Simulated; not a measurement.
System: spinel ZnGa₂O₄. Method: r²SCAN (plane waves, PAW).

Numerical settings: plane-wave cutoff 560 eV, 8×8×8 k mesh, Fermi–Dirac smearing 0.01 eV, scalar-relativistic PAW data made under PBE.

A third-order Birch–Murnaghan fit to the energies gives V0 = 10.314 Å³/atom, B0 = 198 GPa, B′ = 4.5.

```
V (Å³/atom)  P (GPa)
-----------  -------
9.901            [?]
10.107          4.18
10.314          0.00
10.520           [?]
10.726           [?]
```

Task: Estimate the withheld pressures from this fit; the answers are the runs' own values.

Result: 
- 9.901, P (GPa): 8.84
- 10.520, P (GPa): -3.74
- 10.726, P (GPa): -7.10

The formula P = (3/2) B0 (x^(7/3) − x^(5/3)) [1 + (3/4)(B′ − 4)(x^(2/3) − 1)] with x = V0/V meets the computed pressures within 0.04 GPa when these rounded values are put in.

Shape and atoms are relaxed at each volume.

Measured, for comparison: equilibrium volume per atom 10.34 Å³/atom (temperature not stated, not corrected to a static lattice; as tabulated in Errandonea et al. (2009), arXiv:1005.0264). Computed less measured: equilibrium volume per atom -0.3 %. A static lattice is as a rule a little smaller and stiffer than an uncorrected measurement, which can account for part of this in the equilibrium volume per atom.

The computed numbers hold no vibrational or temperature effects.

It cost roughly 14 core-minutes of CPU time.
